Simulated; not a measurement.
# BH3F (doublet): SPW92, PBE, r2SCAN over a scan of the distance B1–H4 along a hydrogen transfer, cc-pVDZ, part 2 of 3

Gaussian basis; cc-pVDZ, all electrons in the functionals.

## 12. PBE, 1.194 Å

The input, in.yaml:

```yaml
crystal:
  periodic: [false, false, false]
  atoms:
    - {symbol: B, position_ang: [-1.399136, 0.000000, 0.000000]}
    - {symbol: H, position_ang: [-1.995869, 1.033571, 0.000000]}
    - {symbol: H, position_ang: [-1.995869, -1.033571, 0.000000]}
    - {symbol: H, position_ang: [-0.205670, 0.000000, 0.000000]}
    - {symbol: F, position_ang: [1.018864, 0.000000, 0.000000]}
basis:
  gaussian: {orbitals: cc-pVDZ}
magnetization: {spin_polarized: true, initial_magnetization: 1}
hamiltonian: {xc: {name: PBE}}
output: {orbitals: {seedname: orbitals}}
```

Launch:

```bash
> dft run in.yaml --threads 1 --pin off --events-out ev --progress --plain --max-ram 2393MiB
```

Standard output (excerpt; [...] marks lines left out):

```text
Functional definition: PBE
  name "PBE"
  cite "Perdew, Burke & Ernzerhof, Phys. Rev. Lett. 77, 3865 (1996) doi:10.1103/PhysRevLett.77.3865"
  parent pbe
[...]
464 factors; their error is unknown
[...]
mean field -3434.04912370 eV, -126.1989776140 hartree, gradient 1.5e-5 eV, S^2 0.751905; 0 other end points of the search recorded, 0 dependent functions left out
reference -3434.04914734 eV, -126.1989784826 hartree; 9, 8 occupied and 34, 35 virtual orbitals, 464 factors
Total energy: -3434.04914734 eV, -126.1989784826 hartree
```

Wall time 0.72 s (1 thread of Arm Neoverse V2, shared host).

From the report: ⟨S²⟩ of the determinant 0.752 (pure doublet: 0.75).

## 13. PBE, 1.240 Å

The input, in.yaml:

```yaml
crystal:
  periodic: [false, false, false]
  atoms:
    - {symbol: B, position_ang: [-1.400564, 0.000000, 0.000000]}
    - {symbol: H, position_ang: [-1.997298, 1.033571, 0.000000]}
    - {symbol: H, position_ang: [-1.997298, -1.033571, 0.000000]}
    - {symbol: H, position_ang: [-0.160564, 0.000000, 0.000000]}
    - {symbol: F, position_ang: [1.017436, 0.000000, 0.000000]}
basis:
  gaussian: {orbitals: cc-pVDZ}
magnetization: {spin_polarized: true, initial_magnetization: 1}
hamiltonian: {xc: {name: PBE}}
output: {orbitals: {seedname: orbitals}}
```

Launched as before.

Standard output (excerpt; [...] marks lines left out):

```text
Functional definition: PBE
  name "PBE"
  cite "Perdew, Burke & Ernzerhof, Phys. Rev. Lett. 77, 3865 (1996) doi:10.1103/PhysRevLett.77.3865"
  parent pbe
[...]
464 factors; their error is unknown
[...]
mean field -3434.17456218 eV, -126.2035873930 hartree, gradient 1.1e-5 eV, S^2 0.751955; 0 other end points of the search recorded, 0 dependent functions left out
reference -3434.17458595 eV, -126.2035882664 hartree; 9, 8 occupied and 34, 35 virtual orbitals, 464 factors
Total energy: -3434.17458595 eV, -126.2035882664 hartree
```

It took 0.66 s on 1 thread of Arm Neoverse V2, shared host.

From the report: ⟨S²⟩ of the determinant 0.752 (pure doublet: 0.75).

From 1.194 Å: -2.9 kcal/mol.

## 14. PBE, 1.286 Å

The input, in.yaml:

```yaml
crystal:
  periodic: [false, false, false]
  atoms:
    - {symbol: B, position_ang: [-1.401976, 0.000000, 0.000000]}
    - {symbol: H, position_ang: [-1.998710, 1.033571, 0.000000]}
    - {symbol: H, position_ang: [-1.998710, -1.033571, 0.000000]}
    - {symbol: H, position_ang: [-0.115976, 0.000000, 0.000000]}
    - {symbol: F, position_ang: [1.016024, 0.000000, 0.000000]}
basis:
  gaussian: {orbitals: cc-pVDZ}
magnetization: {spin_polarized: true, initial_magnetization: 1}
hamiltonian: {xc: {name: PBE}}
output: {orbitals: {seedname: orbitals}}
```

The command is unchanged.

Standard output (excerpt; [...] marks lines left out):

```text
Functional definition: PBE
  name "PBE"
  cite "Perdew, Burke & Ernzerhof, Phys. Rev. Lett. 77, 3865 (1996) doi:10.1103/PhysRevLett.77.3865"
  parent pbe
[...]
464 factors; their error is unknown
[...]
mean field -3434.27100775 eV, -126.2071317023 hartree, gradient 9.6e-6 eV, S^2 0.751978; 0 other end points of the search recorded, 0 dependent functions left out
reference -3434.27103167 eV, -126.2071325813 hartree; 9, 8 occupied and 34, 35 virtual orbitals, 464 factors
Total energy: -3434.27103167 eV, -126.2071325813 hartree
```

It took 0.66 s on 1 thread of Arm Neoverse V2, shared host.

From the report: ⟨S²⟩ of the determinant 0.752 (pure doublet: 0.75).

From 1.194 Å: -5.1 kcal/mol.

## 15. PBE, 1.333 Å

The input, in.yaml:

```yaml
crystal:
  periodic: [false, false, false]
  atoms:
    - {symbol: B, position_ang: [-1.403419, 0.000000, 0.000000]}
    - {symbol: H, position_ang: [-2.000153, 1.033571, 0.000000]}
    - {symbol: H, position_ang: [-2.000153, -1.033571, 0.000000]}
    - {symbol: H, position_ang: [-0.070419, 0.000000, 0.000000]}
    - {symbol: F, position_ang: [1.014581, 0.000000, 0.000000]}
basis:
  gaussian: {orbitals: cc-pVDZ}
magnetization: {spin_polarized: true, initial_magnetization: 1}
hamiltonian: {xc: {name: PBE}}
output: {orbitals: {seedname: orbitals}}
```

The command is unchanged.

Standard output (excerpt; [...] marks lines left out):

```text
Functional definition: PBE
  name "PBE"
  cite "Perdew, Burke & Ernzerhof, Phys. Rev. Lett. 77, 3865 (1996) doi:10.1103/PhysRevLett.77.3865"
  parent pbe
[...]
464 factors; their error is unknown
[...]
mean field -3434.34575226 eV, -126.2098785125 hartree, gradient 1.1e-5 eV, S^2 0.751970; 0 other end points of the search recorded, 0 dependent functions left out
reference -3434.34577637 eV, -126.2098793983 hartree; 9, 8 occupied and 34, 35 virtual orbitals, 464 factors
Total energy: -3434.34577637 eV, -126.2098793983 hartree
```

Run time: 0.66 s. Hardware: 1 thread of Arm Neoverse V2, shared host.

From the report: ⟨S²⟩ of the determinant 0.752 (pure doublet: 0.75).

From 1.194 Å: -6.8 kcal/mol.

## 16. PBE, 1.379 Å

The input, in.yaml:

```yaml
crystal:
  periodic: [false, false, false]
  atoms:
    - {symbol: B, position_ang: [-1.404831, 0.000000, 0.000000]}
    - {symbol: H, position_ang: [-2.001565, 1.033571, 0.000000]}
    - {symbol: H, position_ang: [-2.001565, -1.033571, 0.000000]}
    - {symbol: H, position_ang: [-0.025831, 0.000000, 0.000000]}
    - {symbol: F, position_ang: [1.013169, 0.000000, 0.000000]}
basis:
  gaussian: {orbitals: cc-pVDZ}
magnetization: {spin_polarized: true, initial_magnetization: 1}
hamiltonian: {xc: {name: PBE}}
output: {orbitals: {seedname: orbitals}}
```

Launched as before.

Standard output (excerpt; [...] marks lines left out):

```text
Functional definition: PBE
  name "PBE"
  cite "Perdew, Burke & Ernzerhof, Phys. Rev. Lett. 77, 3865 (1996) doi:10.1103/PhysRevLett.77.3865"
  parent pbe
[...]
464 factors; their error is unknown
[...]
mean field -3434.39369113 eV, -126.2116402335 hartree, gradient 1.2e-5 eV, S^2 0.751939; 0 other end points of the search recorded, 0 dependent functions left out
reference -3434.39371544 eV, -126.2116411266 hartree; 9, 8 occupied and 34, 35 virtual orbitals, 464 factors
Total energy: -3434.39371544 eV, -126.2116411266 hartree
```

Wall time 0.66 s (1 thread of Arm Neoverse V2, shared host).

From the report: ⟨S²⟩ of the determinant 0.752 (pure doublet: 0.75).

From 1.194 Å: -7.9 kcal/mol.

## 17. PBE, 1.425 Å

The input, in.yaml:

```yaml
crystal:
  periodic: [false, false, false]
  atoms:
    - {symbol: B, position_ang: [-1.406244, 0.000000, 0.000000]}
    - {symbol: H, position_ang: [-2.002977, 1.033571, 0.000000]}
    - {symbol: H, position_ang: [-2.002977, -1.033571, 0.000000]}
    - {symbol: H, position_ang: [0.018756, 0.000000, 0.000000]}
    - {symbol: F, position_ang: [1.011756, 0.000000, 0.000000]}
basis:
  gaussian: {orbitals: cc-pVDZ}
magnetization: {spin_polarized: true, initial_magnetization: 1}
hamiltonian: {xc: {name: PBE}}
output: {orbitals: {seedname: orbitals}}
```

Same command.

Standard output (excerpt; [...] marks lines left out):

```text
Functional definition: PBE
  name "PBE"
  cite "Perdew, Burke & Ernzerhof, Phys. Rev. Lett. 77, 3865 (1996) doi:10.1103/PhysRevLett.77.3865"
  parent pbe
[...]
464 factors; their error is unknown
[...]
mean field -3434.40728621 eV, -126.2121398433 hartree, gradient 1.2e-5 eV, S^2 0.751895; 0 other end points of the search recorded, 0 dependent functions left out
reference -3434.40731073 eV, -126.2121407444 hartree; 9, 8 occupied and 34, 35 virtual orbitals, 464 factors
Total energy: -3434.40731073 eV, -126.2121407444 hartree
```

Wall time 0.66 s (1 thread of Arm Neoverse V2, shared host).

From the report: ⟨S²⟩ of the determinant 0.752 (pure doublet: 0.75).

From 1.194 Å: -8.3 kcal/mol.

## 18. PBE, 1.472 Å

The input, in.yaml:

```yaml
crystal:
  periodic: [false, false, false]
  atoms:
    - {symbol: B, position_ang: [-1.407686, 0.000000, 0.000000]}
    - {symbol: H, position_ang: [-2.004420, 1.033571, 0.000000]}
    - {symbol: H, position_ang: [-2.004420, -1.033571, 0.000000]}
    - {symbol: H, position_ang: [0.064314, 0.000000, 0.000000]}
    - {symbol: F, position_ang: [1.010314, 0.000000, 0.000000]}
basis:
  gaussian: {orbitals: cc-pVDZ}
magnetization: {spin_polarized: true, initial_magnetization: 1}
hamiltonian: {xc: {name: PBE}}
output: {orbitals: {seedname: orbitals}}
```

Same command.

Standard output (excerpt; [...] marks lines left out):

```text
Functional definition: PBE
  name "PBE"
  cite "Perdew, Burke & Ernzerhof, Phys. Rev. Lett. 77, 3865 (1996) doi:10.1103/PhysRevLett.77.3865"
  parent pbe
[...]
464 factors; their error is unknown
[...]
mean field -3434.36667809 eV, -126.2106475226 hartree, gradient 1.1e-5 eV, S^2 0.751848; 3 other end points of the search recorded, 0 dependent functions left out
reference -3434.36670286 eV, -126.2106484326 hartree; 9, 8 occupied and 34, 35 virtual orbitals, 464 factors
Total energy: -3434.36670286 eV, -126.2106484326 hartree
```

It took 1.2 s on 1 thread of Arm Neoverse V2, shared host.

From the report: ⟨S²⟩ of the determinant 0.752 (pure doublet: 0.75).

From 1.194 Å: -7.3 kcal/mol.

## 19. PBE, 1.518 Å

The input, in.yaml:

```yaml
crystal:
  periodic: [false, false, false]
  atoms:
    - {symbol: B, position_ang: [-1.409099, 0.000000, 0.000000]}
    - {symbol: H, position_ang: [-2.005832, 1.033571, 0.000000]}
    - {symbol: H, position_ang: [-2.005832, -1.033571, 0.000000]}
    - {symbol: H, position_ang: [0.108901, 0.000000, 0.000000]}
    - {symbol: F, position_ang: [1.008901, 0.000000, 0.000000]}
basis:
  gaussian: {orbitals: cc-pVDZ}
magnetization: {spin_polarized: true, initial_magnetization: 1}
hamiltonian: {xc: {name: PBE}}
output: {orbitals: {seedname: orbitals}}
```

Launched as before.

Standard output (excerpt; [...] marks lines left out):

```text
Functional definition: PBE
  name "PBE"
  cite "Perdew, Burke & Ernzerhof, Phys. Rev. Lett. 77, 3865 (1996) doi:10.1103/PhysRevLett.77.3865"
  parent pbe
[...]
464 factors; their error is unknown
[...]
mean field -3434.24394913 eV, -126.2061373162 hartree, gradient 9.9e-6 eV, S^2 0.751809; 3 other end points of the search recorded, 0 dependent functions left out
reference -3434.24397414 eV, -126.2061382354 hartree; 9, 8 occupied and 34, 35 virtual orbitals, 464 factors
Total energy: -3434.24397414 eV, -126.2061382354 hartree
```

Wall time 1.2 s (1 thread of Arm Neoverse V2, shared host).

From the report: ⟨S²⟩ of the determinant 0.752 (pure doublet: 0.75).

From 1.194 Å: -4.5 kcal/mol.

## 20. r2SCAN, 1.110 Å

The input, in.yaml:

```yaml
crystal:
  periodic: [false, false, false]
  atoms:
    - {symbol: B, position_ang: [-1.396574, 0.000000, 0.000000]}
    - {symbol: H, position_ang: [-1.993307, 1.033571, 0.000000]}
    - {symbol: H, position_ang: [-1.993307, -1.033571, 0.000000]}
    - {symbol: H, position_ang: [-0.286574, 0.000000, 0.000000]}
    - {symbol: F, position_ang: [1.021426, 0.000000, 0.000000]}
basis:
  gaussian: {orbitals: cc-pVDZ}
magnetization: {spin_polarized: true, initial_magnetization: 1}
hamiltonian: {xc: {name: r2SCAN}}
```

Same command.

Standard output (excerpt; [...] marks lines left out):

```text
Functional definition: r2SCAN
  name "r2SCAN"
  cite "Furness, Kaplan, Ning, Perdew & Sun, J. Phys. Chem. Lett. 11, 8208 (2020) doi:10.1021/acs.jpclett.0c02405"
  cite "Furness, Kaplan, Ning, Perdew & Sun, J. Phys. Chem. Lett. 11, 9248 (2020) doi:10.1021/acs.jpclett.0c03077"
  parent r2scan
[...]
464 factors; their error is unknown
[...]
mean field -3436.07652043 eV, -126.2734830696 hartree, gradient 2.1e-5 eV, S^2 0.754356; 0 other end points of the search recorded, 0 dependent functions left out
reference -3436.07652809 eV, -126.2734833512 hartree; 9, 8 occupied and 34, 35 virtual orbitals, 464 factors
Total energy: -3436.07652809 eV, -126.2734833512 hartree
```

It took 1.4 s on 1 thread of Arm Neoverse V2, shared host.

From the report: ⟨S²⟩ of the determinant 0.754 (pure doublet: 0.75).

## 21. r2SCAN, 1.194 Å

The input, in.yaml:

```yaml
crystal:
  periodic: [false, false, false]
  atoms:
    - {symbol: B, position_ang: [-1.399136, 0.000000, 0.000000]}
    - {symbol: H, position_ang: [-1.995869, 1.033571, 0.000000]}
    - {symbol: H, position_ang: [-1.995869, -1.033571, 0.000000]}
    - {symbol: H, position_ang: [-0.205670, 0.000000, 0.000000]}
    - {symbol: F, position_ang: [1.018864, 0.000000, 0.000000]}
basis:
  gaussian: {orbitals: cc-pVDZ}
magnetization: {spin_polarized: true, initial_magnetization: 1}
hamiltonian: {xc: {name: r2SCAN}}
```

Launched as before.

Standard output (excerpt; [...] marks lines left out):

```text
Functional definition: r2SCAN
  name "r2SCAN"
  cite "Furness, Kaplan, Ning, Perdew & Sun, J. Phys. Chem. Lett. 11, 8208 (2020) doi:10.1021/acs.jpclett.0c02405"
  cite "Furness, Kaplan, Ning, Perdew & Sun, J. Phys. Chem. Lett. 11, 9248 (2020) doi:10.1021/acs.jpclett.0c03077"
  parent r2scan
[...]
464 factors; their error is unknown
[...]
mean field -3436.38641182 eV, -126.2848713682 hartree, gradient 2.4e-5 eV, S^2 0.754795; 0 other end points of the search recorded, 0 dependent functions left out
reference -3436.38641953 eV, -126.2848716512 hartree; 9, 8 occupied and 34, 35 virtual orbitals, 464 factors
Total energy: -3436.38641953 eV, -126.2848716512 hartree
```

Run time: 1.6 s. Hardware: 1 thread of Arm Neoverse V2, shared host.

From the report: ⟨S²⟩ of the determinant 0.755 (pure doublet: 0.75).

## 22. r2SCAN, 1.240 Å

The input, in.yaml:

```yaml
crystal:
  periodic: [false, false, false]
  atoms:
    - {symbol: B, position_ang: [-1.400564, 0.000000, 0.000000]}
    - {symbol: H, position_ang: [-1.997298, 1.033571, 0.000000]}
    - {symbol: H, position_ang: [-1.997298, -1.033571, 0.000000]}
    - {symbol: H, position_ang: [-0.160564, 0.000000, 0.000000]}
    - {symbol: F, position_ang: [1.017436, 0.000000, 0.000000]}
basis:
  gaussian: {orbitals: cc-pVDZ}
magnetization: {spin_polarized: true, initial_magnetization: 1}
hamiltonian: {xc: {name: r2SCAN}}
```

Same command.

Standard output (excerpt; [...] marks lines left out):

```text
Functional definition: r2SCAN
  name "r2SCAN"
  cite "Furness, Kaplan, Ning, Perdew & Sun, J. Phys. Chem. Lett. 11, 8208 (2020) doi:10.1021/acs.jpclett.0c02405"
  cite "Furness, Kaplan, Ning, Perdew & Sun, J. Phys. Chem. Lett. 11, 9248 (2020) doi:10.1021/acs.jpclett.0c03077"
  parent r2scan
[...]
464 factors; their error is unknown
[...]
mean field -3436.50685788 eV, -126.2892976792 hartree, gradient 2.7e-5 eV, S^2 0.754895; 0 other end points of the search recorded, 0 dependent functions left out
reference -3436.50686561 eV, -126.2892979633 hartree; 9, 8 occupied and 34, 35 virtual orbitals, 464 factors
Total energy: -3436.50686561 eV, -126.2892979633 hartree
```

Wall time 1.6 s (1 thread of Arm Neoverse V2, shared host).

From the report: ⟨S²⟩ of the determinant 0.755 (pure doublet: 0.75).

From 1.194 Å: -2.8 kcal/mol.

(Part 2 of 3 ends here.)
